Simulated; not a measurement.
# AlH3 (triplet): one geometry, many settings at distance Al1–H3 = 2.574 Å

What do other methods and options give for AlH3 (triplet) at this geometry, and how long do they take?

Method: the settings change from run to run; program: unnamed code, Gaussian basis.

14 further runs of the same task are left out: 1 for a mislabelled method, 8 that didn't finish, 5 set aside as unsound or not needed.

### 1 The system

The geometry derives from a PBE0/def2-TZVP stationary point (not a proven minimum). One bond is set to the value named and the two fragments are kept rigid.

4 atoms, charge 0, spin multiplicity 3.

Atoms are counted from 1 here; the program's logs count them from 0.

Bond lengths: Al1–H2 1.590 Å, Al1–H4 1.843 Å. Angles: H2–Al1–H4 101.8°.

### 2 HF/cc-pVDZ

The input, in.yaml:

```yaml
crystal:
  periodic: [false, false, false]
  atoms:
    - {symbol: Al, position_ang: [-0.005606, 0.079533, -0.118990]}
    - {symbol: H, position_ang: [-0.005606, -1.367289, -0.777339]}
    - {symbol: H, position_ang: [0.581925, -0.457068, 2.328937]}
    - {symbol: H, position_ang: [-0.426256, -0.304653, 1.633634]}
basis:
  gaussian: {orbitals: cc-pVDZ}
magnetization: {spin_polarized: false, initial_magnetization: 2}
hamiltonian: {xc: hf}
accuracy: high
output: {orbitals: {seedname: orbitals}}
```

The run is started by

```console
dft run in.yaml --threads 1 --pin off --events-out ev --progress --plain --max-ram 2393MiB
```

The log of the run:

```text
Functional definition: HF
  name "HF"
  cite "Fock, Z. Phys. 61, 126 (1930) doi:10.1007/BF01340294"
  parent pbe
  exchange = exact_x
  correlation = 0
677 factors; integrals over basis functions are off by at most 3.8e-9 eV
mean field evaluation 1: about -6624.9682 eV, gradient 6.5e0 eV
mean field evaluation 2: about -6624.9700 eV, gradient 6.5e0 eV
mean field evaluation 4: about -6625.6839 eV, gradient 8.5e-1 eV
mean field evaluation 8: about -6625.7187 eV, gradient 1.1e-1 eV
mean field evaluation 16: about -6609.3949 eV, gradient 2.2e1 eV
mean field evaluation 32: about -6623.9441 eV, gradient 1.7e0 eV
mean field evaluation 64: about -6625.7188 eV, gradient 2.2e-4 eV
mean field -6625.71882611 eV, -243.4906757860 hartree, gradient 8.1e-8 eV, S^2 2.000000; 1 other end points of the search recorded, 0 dependent functions left out
reference -6625.71882611 eV, -243.4906757860 hartree; 9, 7 occupied and 24, 26 virtual orbitals, 677 factors
Total energy: -6625.71882611 eV, -243.4906757860 hartree
```

Wall time 0.3 s (1 thread of Arm Neoverse V2, shared host).

### 3 CASCI(4,3)/cc-pVDZ

in.yaml: that of step 2 with these lines changed.

```diff
@@ -10,4 +10,3 @@
 magnetization: {spin_polarized: false, initial_magnetization: 2}
-hamiltonian: {xc: hf}
-accuracy: high
-output: {orbitals: {seedname: orbitals}}
+correlation: {active_space: {window: {electrons: 4, orbitals: 3}, fixed_orbitals: true, states: [{multiplicity: 3, weights: [1, 0.5, 0.5]}]}}
+output: {forces: true}
```

Launched as before.

The log of the run, shortened:

```text
Functional definition: HF
  name "HF"
  cite "Fock, Z. Phys. 61, 126 (1930) doi:10.1007/BF01340294"
  parent pbe
[...]
611 factors; integrals over basis functions are off by at most 1.6e-7 eV
[...]
mean field -6625.71882609 eV, -243.4906757853 hartree, gradient 2.3e-6 eV, S^2 2.000000; 2 other end points of the search recorded, 0 dependent functions left out
reference -6625.71882609 eV, -243.4906757853 hartree; 9, 7 occupied and 24, 26 virtual orbitals, 611 factors
state -6625.71882609 eV, -243.4906757853 hartree
state -6619.38013534 eV, -243.2577331966 hartree
state -6617.67377734 eV, -243.1950256968 hartree
[...]
Total energy: -6622.12289121 eV, -243.3585276160 hartree
Atom 0 at    -0.005606     0.079533    -0.118990 Å, force     0.393823     0.940225     0.551480 eV/Å
Atom 1 at    -0.005606    -1.367289    -0.777339 Å, force    -0.050300    -0.686181     0.259189 eV/Å
Atom 2 at     0.581925    -0.457068     2.328937 Å, force     0.061974     0.087725    -0.859836 eV/Å
Atom 3 at    -0.426256    -0.304653     1.633634 Å, force    -0.405497    -0.341768     0.049167 eV/Å
Dipole moment:    -0.223971    -0.001658    -0.166911 e Å
```

It took 0.42 s on 1 thread of Arm Neoverse V2, shared host.

From the report: 9 determinants; active occupations (of the averaged states) 1.50, 1.25, 1.25.

### 4 CASCI(4,8)/cc-pVDZ

in.yaml: that of step 3 with these lines changed.

```diff
@@ -10,3 +10,2 @@
 magnetization: {spin_polarized: false, initial_magnetization: 2}
-correlation: {active_space: {window: {electrons: 4, orbitals: 3}, fixed_orbitals: true, states: [{multiplicity: 3, weights: [1, 0.5, 0.5]}]}}
-output: {forces: true}
+correlation: {active_space: {window: {electrons: 4, orbitals: 8}, fixed_orbitals: true}}
```

Launched as before.

The log of the run:

```text
Functional definition: HF
  name "HF"
  cite "Fock, Z. Phys. 61, 126 (1930) doi:10.1007/BF01340294"
  parent pbe
  exchange = exact_x
  correlation = 0
313 factors; integrals over basis functions are off by at most 9.7e-4 eV
mean field evaluation 1: about -6624.9680 eV, gradient 6.5e0 eV
mean field evaluation 2: about -6624.9700 eV, gradient 6.5e0 eV
mean field evaluation 4: about -6625.6842 eV, gradient 8.5e-1 eV
mean field evaluation 8: about -6625.7186 eV, gradient 1.1e-1 eV
mean field evaluation 16: about -6625.4128 eV, gradient 2.2e0 eV
mean field -6625.71878078 eV, -243.4906741202 hartree, gradient 2.8e-6 eV, S^2 2.000000; 2 other end points of the search recorded, 0 dependent functions left out
reference -6625.71878078 eV, -243.4906741202 hartree; 9, 7 occupied and 24, 26 virtual orbitals, 313 factors
state -6625.99691291 eV, -243.5008952876 hartree
Total energy: -6625.99691291 eV, -243.5008952876 hartree
```

It took 0.18 s on 1 thread of Arm Neoverse V2, shared host.

From the report: 784 determinants; active occupations 1.98, 1.00, 0.99, 0.02, 0.01, 0.00, 0.00, 0.00.

### 5 CASSCF(6,7)/cc-pVDZ

in.yaml: that of step 4 with these lines changed.

```diff
@@ -8,4 +8,5 @@
 basis:
-  gaussian: {orbitals: cc-pVDZ}
+  gaussian: {orbitals: cc-pVDZ, fitting: {mean_field: def2-universal-jkfit}}
 magnetization: {spin_polarized: false, initial_magnetization: 2}
-correlation: {active_space: {window: {electrons: 4, orbitals: 8}, fixed_orbitals: true}}
+correlation: {active_space: {window: {electrons: 6, orbitals: 7}, states: [{multiplicity: 3, weights: [0.5, 1, 1, 1]}, {multiplicity: 5, weights: [1]}]}}
+scf: {lower_state_search: off}
```

Launched as before.

The log of the run, shortened:

```text
Functional definition: HF
  name "HF"
  cite "Fock, Z. Phys. 61, 126 (1930) doi:10.1007/BF01340294"
  parent pbe
[...]
182 factors; integrals over basis functions are off by at most 5.3e-1 eV
[...]
mean field -6625.71997783 eV, -243.4907181111 hartree, gradient 1.6e-6 eV, S^2 2.000000; 0 other end points of the search recorded, 0 dependent functions left out
reference -6625.71997783 eV, -243.4907181111 hartree; 9, 7 occupied and 24, 26 virtual orbitals, 182 factors
state -6626.82254136 eV, -243.5312365733 hartree
state -6625.46981769 eV, -243.4815248953 hartree
state -6623.60634032 eV, -243.4130433652 hartree
state -6622.72523956 eV, -243.3806635094 hartree
state -6621.95170231 eV, -243.3522365397 hartree
Total energy: -6623.81430457 eV, -243.4206859103 hartree
Checks for a lower state left out: stability, starts, cluster_reference, orbital_swaps, neighbouring_geometries, increment
```

Run time: 1.1 s. Hardware: 1 thread of Arm Neoverse V2, shared host.

From the report: 1,225 determinants; active occupations (of the averaged states) 1.92, 1.51, 1.00, 0.80, 0.67, 0.06, 0.03.

### 6 NEVPT2(4,8)/cc-pVDZ

The input, in.yaml:

```yaml
crystal:
  periodic: [false, false, false]
  atoms:
    - {symbol: Al, position_ang: [-0.005606, 0.079533, -0.118990]}
    - {symbol: H, position_ang: [-0.005606, -1.367289, -0.777339]}
    - {symbol: H, position_ang: [0.581925, -0.457068, 2.328937]}
    - {symbol: H, position_ang: [-0.426256, -0.304653, 1.633634]}
basis:
  gaussian: {orbitals: cc-pVDZ, point_charges: [{charge: -0.50, position_ang: [3.357, -0.272, -0.120]}]}
magnetization: {spin_polarized: false, initial_magnetization: 2}
correlation: {method: sc_nevpt2, electrons: valence, active_space: {window: {electrons: 4, orbitals: 8}, states: [{multiplicity: 3, weights: [1, 0.5]}, {multiplicity: 5, weights: [1]}], root: 1}}
accuracy: high
```

Same command.

The log of the run, shortened:

```text
Functional definition: HF
  name "HF"
  cite "Fock, Z. Phys. 61, 126 (1930) doi:10.1007/BF01340294"
  parent pbe
[...]
677 factors; integrals over basis functions are off by at most 3.8e-9 eV
[...]
mean field -6625.94937671 eV, -243.4991483644 hartree, gradient 2.3e-8 eV, S^2 2.000000; 0 other end points of the search recorded, 0 dependent functions left out
reference -6625.94937671 eV, -243.4991483644 hartree; 9, 7 occupied and 24, 26 virtual orbitals, 677 factors
state -6626.98516405 eV, -243.5372128468 hartree
state -6625.40576109 eV, -243.4791708586 hartree
state -6626.98516405 eV, -243.5372128468 hartree; corrected -6628.14345739 eV, -243.5797793422 hartree
state -6625.40576109 eV, -243.4791708586 hartree; corrected -6626.58113186 eV, -243.5223649379 hartree
state -6620.94026924 eV, -243.3150670599 hartree
state -6620.94026924 eV, -243.3150670599 hartree; corrected -6622.04149134 eV, -243.3555362259 hartree
Total energy: -6626.58113186 eV, -243.5223649379 hartree
```

It took 2.6 s on 1 thread of Arm Neoverse V2, shared host.

From the report: 784 determinants; active occupations (of the averaged states) 1.55, 1.00, 0.80, 0.60, 0.04, 0.01, 0.00, 0.00.

### 7 CCSDT on UHF/cc-pVDZ

The input, in.yaml:

```yaml
crystal:
  periodic: [false, false, false]
  atoms:
    - {symbol: Al, position_ang: [-0.005606, 0.079533, -0.118990]}
    - {symbol: H, position_ang: [-0.005606, -1.367289, -0.777339]}
    - {symbol: H, position_ang: [0.581925, -0.457068, 2.328937]}
    - {symbol: H, position_ang: [-0.426256, -0.304653, 1.633634]}
basis:
  gaussian: {orbitals: cc-pVDZ}
magnetization: {spin_polarized: true, initial_magnetization: 2}
correlation: {method: ccsdt, electrons: outside_noble_gas}
```

Launched as before.

The log of the run, shortened:

```text
Functional definition: HF
  name "HF"
  cite "Fock, Z. Phys. 61, 126 (1930) doi:10.1007/BF01340294"
  parent pbe
[...]
611 factors; integrals over basis functions are off by at most 1.6e-7 eV
[...]
mean field -6625.92157733 eV, -243.4981267560 hartree, gradient 2.6e-6 eV, S^2 2.042425; 3 other end points of the search recorded, 0 dependent functions left out
determinant -6625.92157733 eV, -243.4981267560 hartree, with singles and doubles -6628.40804174 eV, -243.5895026375 hartree
determinant -6624.33161455 eV, -243.4396967013 hartree, with singles and doubles -6626.87040521 eV, -243.5329955374 hartree
5 core orbitals not correlated: weight in the atoms' cores, before any rotation towards them, 1.000 or more for the frozen orbitals, at most 0.000 for the correlated occupied ones
reference -6625.92157733 eV, -243.4981267560 hartree; 4, 2 occupied and 24, 26 virtual orbitals, 611 factors
second order -1.77661227 eV of doubles, -0.00000000 eV of singles
cycle   1  -2.20079693 eV  change   -4.2e-1 eV  update   6.5e-2
[...]
cycle  20  -2.57913273 eV  change   -3.9e-8 eV  update   1.9e-7
Total energy: -6628.50071006 eV, -243.5929081355 hartree
```

Run time: 2.3 s. Hardware: 1 thread of Arm Neoverse V2, shared host.

From the report: ⟨S²⟩ of the determinant 2.042 (pure triplet: 2.00); correlation -2.5791 eV; T1 0.051; largest double amplitude 0.05.

### 8 The runs in one table

Where basis and cores are those of an earlier FCI/cc-pVDZ run (-6628.5023 eV), and the state is the same kind, the miss against it is given.

```
                                                                    level         correlated  functions  energy (eV)  from FCI (meV)    time
                                                               HF/cc-pVDZ                            33   -6625.7188          2783.5   0.3 s
                              CASCI(4,3)/cc-pVDZ (mean of several states)                            33   -6622.1229                  0.42 s
                                                       CASCI(4,8)/cc-pVDZ                            33   -6625.9969          2505.4  0.18 s
                             CASSCF(6,7)/cc-pVDZ (mean of several states)                            33   -6623.8143                   1.1 s
NEVPT2(4,8)/cc-pVDZ (excited root 1 of an average, beside a point charge)            valence         33   -6626.5811                   2.6 s
                                                     CCSDT on UHF/cc-pVDZ  outside noble gas         33   -6628.5007             1.6   2.3 s
```

### 9 What came out

| quantity | value |
| --- | --- |
| runs | 6 |
| quickest | CASCI(4,8)/cc-pVDZ, 0.18 s |
| slowest | NEVPT2(4,8)/cc-pVDZ (excited root 1 of an average, beside a point charge), 2.6 s |

Total energies in different bases, with other cores or another treatment of relativity can't be set against each other. NEVPT2(4,8)/cc-pVDZ (excited root 1 of an average, beside a point charge) took 15 times as long as CASCI(4,8)/cc-pVDZ; the jobs differ in more than the method. Hartree-Fock, CASSCF and CASCI lack dynamic correlation by design.
